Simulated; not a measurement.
# SiNH₃ (triplet): B3LYP, BHLYP, wB97M-V over a scan of the distance N1–H4 along a hydrogen transfer, cc-pVDZ

How well do these functionals follow the top wave-function level for SiNH₃ (triplet) over a scan of the distance N1–H4 along a hydrogen transfer?

Method: cc-pVDZ, all electrons in the functionals; program: unnamed code, Gaussian basis.

To be run: B3LYP, BHLYP, wB97M-V, at 0.942 Å; 1.012 Å; 1.065 Å; 1.118 Å; 1.170 Å; 1.223 Å; 1.276 Å; 1.328 Å; 1.381 Å.

8 further runs of the same task are left out: 2 for a mislabelled method, 3 that didn't finish, 3 set aside as unsound or not needed.

## Step 1: The geometry

The geometry derives from fragments relaxed apart (PBE0/def2-TZVP) and kept rigid, so it is no stationary point. A hydrogen atom is moved between rigid fragments.

5 atoms, charge 0, spin multiplicity 3.

Atoms are counted from 1 here; the program's logs count them from 0.

Bond lengths: N1–H2 1.012 Å, N1–H3 1.012 Å, N1–H4 1.012 Å. Angles: H2–N1–H3 107.1°, H2–N1–H4 107.1°, H3–N1–H4 107.1°.

No dispersion term is added; wB97M-V holds VV10 nonlocal correlation. B3LYP takes the VWN-RPA correlation.

The geometry shown and the zero of energy belong to the point 1.012 Å. The yardstick, UCCSDT(Q), and other wave-function levels (R restricted, U unrestricted, valence and pair active spaces) come from earlier runs.

## Step 2: B3LYP, 0.942 Å

The input, in.yaml:

```yaml
crystal:
  periodic: [false, false, false]
  atoms:
    - {symbol: N, position_ang: [-1.763883, -0.012635, -0.019666]}
    - {symbol: H, position_ang: [-2.061163, 0.955198, -0.019665]}
    - {symbol: H, position_ang: [-2.061162, -0.414934, 0.860594]}
    - {symbol: H, position_ang: [-0.821883, -0.012635, -0.019666]}
    - {symbol: Si, position_ang: [1.057117, -0.012634, -0.019666]}
basis:
  gaussian: {orbitals: cc-pVDZ}
magnetization: {spin_polarized: true, initial_magnetization: 2}
hamiltonian: {xc: {name: B3LYP}}
```

Launch:

```
> dft run in.yaml --threads 1 --pin off --events-out ev --progress --plain --max-ram 2393MiB
```

The log of the run (excerpt; [...] marks lines left out):

```text
Functional definition: B3LYP
  name "B3LYP"
  cite "Stephens, Devlin, Chabalowski & Frisch, J. Phys. Chem. 98, 11623 (1994) doi:10.1021/j100096a001"
  cite "Becke, Phys. Rev. A 38, 3098 (1988) doi:10.1103/PhysRevA.38.3098"
  cite "Lee, Yang & Parr, Phys. Rev. B 37, 785 (1988) doi:10.1103/PhysRevB.37.785"
  cite "Vosko, Wilk & Nusair, Can. J. Phys. 58, 1200 (1980) doi:10.1139/p80-159"
[...]
449 factors; integrals over basis functions are off by at most 1.1e-3 eV
[...]
mean field -9413.12850139 eV, -345.9260919785 hartree, gradient 1.7e-5 eV, S^2 2.003978; 3 other end points of the search recorded, 0 dependent functions left out
reference -9413.12868910 eV, -345.9260988766 hartree; 13, 11 occupied and 34, 36 virtual orbitals, 449 factors
Total energy: -9413.12868910 eV, -345.9260988766 hartree
```

Wall time 3.1 s (1 thread of Arm Neoverse V1, shared host).

From the report: ⟨S²⟩ of the determinant 2.004 (pure triplet: 2.00).

## Step 3: B3LYP, 1.012 Å

The input, in.yaml:

```yaml
crystal:
  periodic: [false, false, false]
  atoms:
    - {symbol: N, position_ang: [-1.765457, -0.012635, -0.019666]}
    - {symbol: H, position_ang: [-2.062737, 0.955198, -0.019665]}
    - {symbol: H, position_ang: [-2.062737, -0.414934, 0.860594]}
    - {symbol: H, position_ang: [-0.752997, -0.012635, -0.019666]}
    - {symbol: Si, position_ang: [1.055543, -0.012634, -0.019666]}
basis:
  gaussian: {orbitals: cc-pVDZ}
magnetization: {spin_polarized: true, initial_magnetization: 2}
hamiltonian: {xc: {name: B3LYP}}
```

Same command.

The log of the run (excerpt; [...] marks lines left out):

```text
Functional definition: B3LYP
  name "B3LYP"
  cite "Stephens, Devlin, Chabalowski & Frisch, J. Phys. Chem. 98, 11623 (1994) doi:10.1021/j100096a001"
  cite "Becke, Phys. Rev. A 38, 3098 (1988) doi:10.1103/PhysRevA.38.3098"
  cite "Lee, Yang & Parr, Phys. Rev. B 37, 785 (1988) doi:10.1103/PhysRevB.37.785"
  cite "Vosko, Wilk & Nusair, Can. J. Phys. 58, 1200 (1980) doi:10.1139/p80-159"
[...]
449 factors; integrals over basis functions are off by at most 1.3e-3 eV
[...]
mean field -9413.25230999 eV, -345.9306418605 hartree, gradient 4.9e-6 eV, S^2 2.004261; 3 other end points of the search recorded, 0 dependent functions left out
reference -9413.25249724 eV, -345.9306487418 hartree; 13, 11 occupied and 34, 36 virtual orbitals, 449 factors
Total energy: -9413.25249724 eV, -345.9306487418 hartree
```

Run time: 3.2 s. Hardware: 1 thread of Arm Neoverse V1, shared host.

From the report: ⟨S²⟩ of the determinant 2.004 (pure triplet: 2.00).

## Step 4: B3LYP, 1.065 Å

The input, in.yaml:

```yaml
crystal:
  periodic: [false, false, false]
  atoms:
    - {symbol: N, position_ang: [-1.766631, -0.012635, -0.019666]}
    - {symbol: H, position_ang: [-2.063911, 0.955198, -0.019665]}
    - {symbol: H, position_ang: [-2.063910, -0.414934, 0.860594]}
    - {symbol: H, position_ang: [-0.701631, -0.012635, -0.019666]}
    - {symbol: Si, position_ang: [1.054369, -0.012634, -0.019666]}
basis:
  gaussian: {orbitals: cc-pVDZ}
magnetization: {spin_polarized: true, initial_magnetization: 2}
hamiltonian: {xc: {name: B3LYP}}
```

Same command.

The log of the run (excerpt; [...] marks lines left out):

```text
Functional definition: B3LYP
  name "B3LYP"
  cite "Stephens, Devlin, Chabalowski & Frisch, J. Phys. Chem. 98, 11623 (1994) doi:10.1021/j100096a001"
  cite "Becke, Phys. Rev. A 38, 3098 (1988) doi:10.1103/PhysRevA.38.3098"
  cite "Lee, Yang & Parr, Phys. Rev. B 37, 785 (1988) doi:10.1103/PhysRevB.37.785"
  cite "Vosko, Wilk & Nusair, Can. J. Phys. 58, 1200 (1980) doi:10.1139/p80-159"
[...]
450 factors; integrals over basis functions are off by at most 1.2e-3 eV
[...]
mean field -9413.18708484 eV, -345.9282448807 hartree, gradient 1.5e-5 eV, S^2 2.004591; 3 other end points of the search recorded, 0 dependent functions left out
reference -9413.18727171 eV, -345.9282517478 hartree; 13, 11 occupied and 34, 36 virtual orbitals, 450 factors
Total energy: -9413.18727171 eV, -345.9282517478 hartree
```

Run time: 3 s. Hardware: 1 thread of Arm Neoverse V1, shared host.

From the report: ⟨S²⟩ of the determinant 2.005 (pure triplet: 2.00).

From 1.012 Å: +0.065 eV.

## Step 5: B3LYP, 1.118 Å

The input, in.yaml:

```yaml
crystal:
  periodic: [false, false, false]
  atoms:
    - {symbol: N, position_ang: [-1.767815, -0.012635, -0.019666]}
    - {symbol: H, position_ang: [-2.065095, 0.955198, -0.019665]}
    - {symbol: H, position_ang: [-2.065094, -0.414934, 0.860594]}
    - {symbol: H, position_ang: [-0.649815, -0.012635, -0.019666]}
    - {symbol: Si, position_ang: [1.053185, -0.012634, -0.019666]}
basis:
  gaussian: {orbitals: cc-pVDZ}
magnetization: {spin_polarized: true, initial_magnetization: 2}
hamiltonian: {xc: {name: B3LYP}}
```

The command is unchanged.

The log of the run (excerpt; [...] marks lines left out):

```text
Functional definition: B3LYP
  name "B3LYP"
  cite "Stephens, Devlin, Chabalowski & Frisch, J. Phys. Chem. 98, 11623 (1994) doi:10.1021/j100096a001"
  cite "Becke, Phys. Rev. A 38, 3098 (1988) doi:10.1103/PhysRevA.38.3098"
  cite "Lee, Yang & Parr, Phys. Rev. B 37, 785 (1988) doi:10.1103/PhysRevB.37.785"
  cite "Vosko, Wilk & Nusair, Can. J. Phys. 58, 1200 (1980) doi:10.1139/p80-159"
[...]
450 factors; integrals over basis functions are off by at most 1.2e-3 eV
[...]
mean field -9413.02727621 eV, -345.9223720218 hartree, gradient 9.6e-6 eV, S^2 2.005131; 4 other end points of the search recorded, 0 dependent functions left out
reference -9413.02746272 eV, -345.9223788757 hartree; 13, 11 occupied and 34, 36 virtual orbitals, 450 factors
Total energy: -9413.02746272 eV, -345.9223788757 hartree
```

It took 4.7 s on 1 thread of Arm Neoverse V1, shared host.

From the report: ⟨S²⟩ of the determinant 2.005 (pure triplet: 2.00).

From 1.012 Å: +0.225 eV.

## Step 6: B3LYP, 1.170 Å

The input, in.yaml:

```yaml
crystal:
  periodic: [false, false, false]
  atoms:
    - {symbol: N, position_ang: [-1.768977, -0.012635, -0.019666]}
    - {symbol: H, position_ang: [-2.066257, 0.955198, -0.019665]}
    - {symbol: H, position_ang: [-2.066256, -0.414934, 0.860594]}
    - {symbol: H, position_ang: [-0.598977, -0.012635, -0.019666]}
    - {symbol: Si, position_ang: [1.052023, -0.012634, -0.019666]}
basis:
  gaussian: {orbitals: cc-pVDZ}
magnetization: {spin_polarized: true, initial_magnetization: 2}
hamiltonian: {xc: {name: B3LYP}}
```

Same command.

The log of the run (excerpt; [...] marks lines left out):

```text
Functional definition: B3LYP
  name "B3LYP"
  cite "Stephens, Devlin, Chabalowski & Frisch, J. Phys. Chem. 98, 11623 (1994) doi:10.1021/j100096a001"
  cite "Becke, Phys. Rev. A 38, 3098 (1988) doi:10.1103/PhysRevA.38.3098"
  cite "Lee, Yang & Parr, Phys. Rev. B 37, 785 (1988) doi:10.1103/PhysRevB.37.785"
  cite "Vosko, Wilk & Nusair, Can. J. Phys. 58, 1200 (1980) doi:10.1139/p80-159"
[...]
451 factors; integrals over basis functions are off by at most 1.1e-3 eV
[...]
mean field -9412.80518887 eV, -345.9142104623 hartree, gradient 6.2e-6 eV, S^2 2.005972; 8 other end points of the search recorded, 0 dependent functions left out
reference -9412.80537528 eV, -345.9142173131 hartree; 13, 11 occupied and 34, 36 virtual orbitals, 451 factors
Total energy: -9412.80537528 eV, -345.9142173131 hartree
```

Run time: 8.5 s. Hardware: 1 thread of Arm Neoverse V1, shared host.

From the report: ⟨S²⟩ of the determinant 2.006 (pure triplet: 2.00).

From 1.012 Å: +0.447 eV.

## Step 7: B3LYP, 1.223 Å

The input, in.yaml:

```yaml
crystal:
  periodic: [false, false, false]
  atoms:
    - {symbol: N, position_ang: [-1.770161, -0.012635, -0.019666]}
    - {symbol: H, position_ang: [-2.067441, 0.955198, -0.019665]}
    - {symbol: H, position_ang: [-2.067440, -0.414934, 0.860594]}
    - {symbol: H, position_ang: [-0.547161, -0.012635, -0.019666]}
    - {symbol: Si, position_ang: [1.050839, -0.012634, -0.019666]}
basis:
  gaussian: {orbitals: cc-pVDZ}
magnetization: {spin_polarized: true, initial_magnetization: 2}
hamiltonian: {xc: {name: B3LYP}}
```

The command is unchanged.

The log of the run (excerpt; [...] marks lines left out):

```text
Functional definition: B3LYP
  name "B3LYP"
  cite "Stephens, Devlin, Chabalowski & Frisch, J. Phys. Chem. 98, 11623 (1994) doi:10.1021/j100096a001"
  cite "Becke, Phys. Rev. A 38, 3098 (1988) doi:10.1103/PhysRevA.38.3098"
  cite "Lee, Yang & Parr, Phys. Rev. B 37, 785 (1988) doi:10.1103/PhysRevB.37.785"
  cite "Vosko, Wilk & Nusair, Can. J. Phys. 58, 1200 (1980) doi:10.1139/p80-159"
[...]
451 factors; integrals over basis functions are off by at most 1.1e-3 eV
[...]
mean field -9412.53498580 eV, -345.9042806827 hartree, gradient 3.9e-6 eV, S^2 2.006336; 8 other end points of the search recorded, 0 dependent functions left out
reference -9412.53517327 eV, -345.9042875723 hartree; 13, 11 occupied and 34, 36 virtual orbitals, 451 factors
Total energy: -9412.53517327 eV, -345.9042875723 hartree
```

Run time: 9 s. Hardware: 1 thread of Arm Neoverse V1, shared host.

From the report: ⟨S²⟩ of the determinant 2.006 (pure triplet: 2.00).

From 1.012 Å: +0.717 eV.

## Step 8: B3LYP, 1.276 Å

The input, in.yaml:

```yaml
crystal:
  periodic: [false, false, false]
  atoms:
    - {symbol: N, position_ang: [-1.771345, -0.012635, -0.019666]}
    - {symbol: H, position_ang: [-2.068625, 0.955198, -0.019665]}
    - {symbol: H, position_ang: [-2.068624, -0.414934, 0.860594]}
    - {symbol: H, position_ang: [-0.495345, -0.012635, -0.019666]}
    - {symbol: Si, position_ang: [1.049655, -0.012634, -0.019666]}
basis:
  gaussian: {orbitals: cc-pVDZ}
magnetization: {spin_polarized: true, initial_magnetization: 2}
hamiltonian: {xc: {name: B3LYP}}
```

Same command.

The log of the run (excerpt; [...] marks lines left out):

```text
Functional definition: B3LYP
  name "B3LYP"
  cite "Stephens, Devlin, Chabalowski & Frisch, J. Phys. Chem. 98, 11623 (1994) doi:10.1021/j100096a001"
  cite "Becke, Phys. Rev. A 38, 3098 (1988) doi:10.1103/PhysRevA.38.3098"
  cite "Lee, Yang & Parr, Phys. Rev. B 37, 785 (1988) doi:10.1103/PhysRevB.37.785"
  cite "Vosko, Wilk & Nusair, Can. J. Phys. 58, 1200 (1980) doi:10.1139/p80-159"
[...]
451 factors; integrals over basis functions are off by at most 1.2e-3 eV
[...]
mean field -9412.24932694 eV, -345.8937829131 hartree, gradient 7.0e-6 eV, S^2 2.004969; 8 other end points of the search recorded, 0 dependent functions left out
reference -9412.24951846 eV, -345.8937899515 hartree; 13, 11 occupied and 34, 36 virtual orbitals, 451 factors
Total energy: -9412.24951846 eV, -345.8937899515 hartree
```

Wall time 9.5 s (1 thread of Arm Neoverse V1, shared host).

From the report: ⟨S²⟩ of the determinant 2.005 (pure triplet: 2.00).

From 1.012 Å: +1.003 eV.

## Step 9: B3LYP, 1.328 Å

The input, in.yaml:

```yaml
crystal:
  periodic: [false, false, false]
  atoms:
    - {symbol: N, position_ang: [-1.772507, -0.012635, -0.019666]}
    - {symbol: H, position_ang: [-2.069787, 0.955198, -0.019665]}
    - {symbol: H, position_ang: [-2.069786, -0.414934, 0.860594]}
    - {symbol: H, position_ang: [-0.444507, -0.012635, -0.019666]}
    - {symbol: Si, position_ang: [1.048493, -0.012634, -0.019666]}
basis:
  gaussian: {orbitals: cc-pVDZ}
magnetization: {spin_polarized: true, initial_magnetization: 2}
hamiltonian: {xc: {name: B3LYP}}
```

Launched as before.

The log of the run (excerpt; [...] marks lines left out):

```text
Functional definition: B3LYP
  name "B3LYP"
  cite "Stephens, Devlin, Chabalowski & Frisch, J. Phys. Chem. 98, 11623 (1994) doi:10.1021/j100096a001"
  cite "Becke, Phys. Rev. A 38, 3098 (1988) doi:10.1103/PhysRevA.38.3098"
  cite "Lee, Yang & Parr, Phys. Rev. B 37, 785 (1988) doi:10.1103/PhysRevB.37.785"
  cite "Vosko, Wilk & Nusair, Can. J. Phys. 58, 1200 (1980) doi:10.1139/p80-159"
[...]
452 factors; integrals over basis functions are off by at most 1.4e-3 eV
[...]
mean field -9411.98955836 eV, -345.8842365939 hartree, gradient 7.9e-6 eV, S^2 2.016768; 8 other end points of the search recorded, 0 dependent functions left out
reference -9411.98975231 eV, -345.8842437215 hartree; 13, 11 occupied and 34, 36 virtual orbitals, 452 factors
Total energy: -9411.98975231 eV, -345.8842437215 hartree
```

Run time: 9.5 s. Hardware: 1 thread of Arm Neoverse V1, shared host.

From the report: ⟨S²⟩ of the determinant 2.017 (pure triplet: 2.00).

From 1.012 Å: +1.263 eV.

## Step 10: B3LYP, 1.381 Å

The input, in.yaml:

```yaml
crystal:
  periodic: [false, false, false]
  atoms:
    - {symbol: N, position_ang: [-1.773691, -0.012635, -0.019666]}
    - {symbol: H, position_ang: [-2.070971, 0.955198, -0.019665]}
    - {symbol: H, position_ang: [-2.070970, -0.414934, 0.860594]}
    - {symbol: H, position_ang: [-0.392691, -0.012635, -0.019666]}
    - {symbol: Si, position_ang: [1.047309, -0.012634, -0.019666]}
basis:
  gaussian: {orbitals: cc-pVDZ}
magnetization: {spin_polarized: true, initial_magnetization: 2}
hamiltonian: {xc: {name: B3LYP}}
```

The command is unchanged.

The log of the run (excerpt; [...] marks lines left out):

```text
Functional definition: B3LYP
  name "B3LYP"
  cite "Stephens, Devlin, Chabalowski & Frisch, J. Phys. Chem. 98, 11623 (1994) doi:10.1021/j100096a001"
  cite "Becke, Phys. Rev. A 38, 3098 (1988) doi:10.1103/PhysRevA.38.3098"
  cite "Lee, Yang & Parr, Phys. Rev. B 37, 785 (1988) doi:10.1103/PhysRevB.37.785"
  cite "Vosko, Wilk & Nusair, Can. J. Phys. 58, 1200 (1980) doi:10.1139/p80-159"
[...]
453 factors; integrals over basis functions are off by at most 1.1e-3 eV
[...]
mean field -9411.74875051 eV, -345.8753870689 hartree, gradient 6.8e-6 eV, S^2 2.023960; 7 other end points of the search recorded, 0 dependent functions left out
reference -9411.74894414 eV, -345.8753941846 hartree; 13, 11 occupied and 34, 36 virtual orbitals, 453 factors
Total energy: -9411.74894414 eV, -345.8753941846 hartree
```

Wall time 7 s (1 thread of Arm Neoverse V1, shared host).

From the report: ⟨S²⟩ of the determinant 2.024 (pure triplet: 2.00).

From 1.012 Å: +1.504 eV.

## Step 11: BHLYP, 0.942 Å

The input, in.yaml:

```yaml
crystal:
  periodic: [false, false, false]
  atoms:
    - {symbol: N, position_ang: [-1.763883, -0.012635, -0.019666]}
    - {symbol: H, position_ang: [-2.061163, 0.955198, -0.019665]}
    - {symbol: H, position_ang: [-2.061162, -0.414934, 0.860594]}
    - {symbol: H, position_ang: [-0.821883, -0.012635, -0.019666]}
    - {symbol: Si, position_ang: [1.057117, -0.012634, -0.019666]}
basis:
  gaussian: {orbitals: cc-pVDZ}
magnetization: {spin_polarized: true, initial_magnetization: 2}
hamiltonian: {xc: {name: BHLYP}}
```

The command is unchanged.

The log of the run (excerpt; [...] marks lines left out):

```text
Functional definition: BHLYP
  name "BHLYP"
  cite "Becke, J. Chem. Phys. 98, 1372 (1993) doi:10.1063/1.464304"
  cite "Becke, Phys. Rev. A 38, 3098 (1988) doi:10.1103/PhysRevA.38.3098"
  cite "Lee, Yang & Parr, Phys. Rev. B 37, 785 (1988) doi:10.1103/PhysRevB.37.785"
[...]
449 factors; integrals over basis functions are off by at most 1.1e-3 eV
[...]
mean field -9411.71072672 eV, -345.8739897204 hartree, gradient 1.5e-5 eV, S^2 2.005671; 3 other end points of the search recorded, 0 dependent functions left out
reference -9411.71085230 eV, -345.8739943351 hartree; 13, 11 occupied and 34, 36 virtual orbitals, 449 factors
Total energy: -9411.71085230 eV, -345.8739943351 hartree
```

It took 2.1 s on 1 thread of Arm Neoverse V1, shared host.

From the report: ⟨S²⟩ of the determinant 2.006 (pure triplet: 2.00).

## Step 12: BHLYP, 1.012 Å

The input, in.yaml:

```yaml
crystal:
  periodic: [false, false, false]
  atoms:
    - {symbol: N, position_ang: [-1.765457, -0.012635, -0.019666]}
    - {symbol: H, position_ang: [-2.062737, 0.955198, -0.019665]}
    - {symbol: H, position_ang: [-2.062737, -0.414934, 0.860594]}
    - {symbol: H, position_ang: [-0.752997, -0.012635, -0.019666]}
    - {symbol: Si, position_ang: [1.055543, -0.012634, -0.019666]}
basis:
  gaussian: {orbitals: cc-pVDZ}
magnetization: {spin_polarized: true, initial_magnetization: 2}
hamiltonian: {xc: {name: BHLYP}}
```

The command is unchanged.

The log of the run (excerpt; [...] marks lines left out):

```text
Functional definition: BHLYP
  name "BHLYP"
  cite "Becke, J. Chem. Phys. 98, 1372 (1993) doi:10.1063/1.464304"
  cite "Becke, Phys. Rev. A 38, 3098 (1988) doi:10.1103/PhysRevA.38.3098"
  cite "Lee, Yang & Parr, Phys. Rev. B 37, 785 (1988) doi:10.1103/PhysRevB.37.785"
[...]
449 factors; integrals over basis functions are off by at most 1.3e-3 eV
[...]
mean field -9411.78614364 eV, -345.8767612410 hartree, gradient 1.5e-5 eV, S^2 2.005933; 3 other end points of the search recorded, 0 dependent functions left out
reference -9411.78626882 eV, -345.8767658411 hartree; 13, 11 occupied and 34, 36 virtual orbitals, 449 factors
Total energy: -9411.78626882 eV, -345.8767658411 hartree
```

Wall time 2.4 s (1 thread of Arm Neoverse V1, shared host).

From the report: ⟨S²⟩ of the determinant 2.006 (pure triplet: 2.00).

## Step 13: BHLYP, 1.065 Å

The input, in.yaml:

```yaml
crystal:
  periodic: [false, false, false]
  atoms:
    - {symbol: N, position_ang: [-1.766631, -0.012635, -0.019666]}
    - {symbol: H, position_ang: [-2.063911, 0.955198, -0.019665]}
    - {symbol: H, position_ang: [-2.063910, -0.414934, 0.860594]}
    - {symbol: H, position_ang: [-0.701631, -0.012635, -0.019666]}
    - {symbol: Si, position_ang: [1.054369, -0.012634, -0.019666]}
basis:
  gaussian: {orbitals: cc-pVDZ}
magnetization: {spin_polarized: true, initial_magnetization: 2}
hamiltonian: {xc: {name: BHLYP}}
```

The command is unchanged.

The log of the run (excerpt; [...] marks lines left out):

```text
Functional definition: BHLYP
  name "BHLYP"
  cite "Becke, J. Chem. Phys. 98, 1372 (1993) doi:10.1063/1.464304"
  cite "Becke, Phys. Rev. A 38, 3098 (1988) doi:10.1103/PhysRevA.38.3098"
  cite "Lee, Yang & Parr, Phys. Rev. B 37, 785 (1988) doi:10.1103/PhysRevB.37.785"
[...]
450 factors; integrals over basis functions are off by at most 1.2e-3 eV
[...]
mean field -9411.68141850 eV, -345.8729126629 hartree, gradient 1.8e-5 eV, S^2 2.006221; 3 other end points of the search recorded, 0 dependent functions left out
reference -9411.68154330 eV, -345.8729172496 hartree; 13, 11 occupied and 34, 36 virtual orbitals, 450 factors
Total energy: -9411.68154330 eV, -345.8729172496 hartree
```

It took 2.4 s on 1 thread of Arm Neoverse V1, shared host.

From the report: ⟨S²⟩ of the determinant 2.006 (pure triplet: 2.00).

From 1.012 Å: +0.105 eV.

## Step 14: BHLYP, 1.118 Å

The input, in.yaml:

```yaml
crystal:
  periodic: [false, false, false]
  atoms:
    - {symbol: N, position_ang: [-1.767815, -0.012635, -0.019666]}
    - {symbol: H, position_ang: [-2.065095, 0.955198, -0.019665]}
    - {symbol: H, position_ang: [-2.065094, -0.414934, 0.860594]}
    - {symbol: H, position_ang: [-0.649815, -0.012635, -0.019666]}
    - {symbol: Si, position_ang: [1.053185, -0.012634, -0.019666]}
basis:
  gaussian: {orbitals: cc-pVDZ}
magnetization: {spin_polarized: true, initial_magnetization: 2}
hamiltonian: {xc: {name: BHLYP}}
```

Same command.

The log of the run (excerpt; [...] marks lines left out):

```text
Functional definition: BHLYP
  name "BHLYP"
  cite "Becke, J. Chem. Phys. 98, 1372 (1993) doi:10.1063/1.464304"
  cite "Becke, Phys. Rev. A 38, 3098 (1988) doi:10.1103/PhysRevA.38.3098"
  cite "Lee, Yang & Parr, Phys. Rev. B 37, 785 (1988) doi:10.1103/PhysRevB.37.785"
[...]
450 factors; integrals over basis functions are off by at most 1.2e-3 eV
[...]
mean field -9411.47889073 eV, -345.8654699047 hartree, gradient 6.3e-6 eV, S^2 2.006711; 3 other end points of the search recorded, 0 dependent functions left out
reference -9411.47901511 eV, -345.8654744758 hartree; 13, 11 occupied and 34, 36 virtual orbitals, 450 factors
Total energy: -9411.47901511 eV, -345.8654744758 hartree
```

Wall time 2.5 s (1 thread of Arm Neoverse V1, shared host).

From the report: ⟨S²⟩ of the determinant 2.007 (pure triplet: 2.00).

From 1.012 Å: +0.307 eV.

(Part 1 of 3 ends here.)
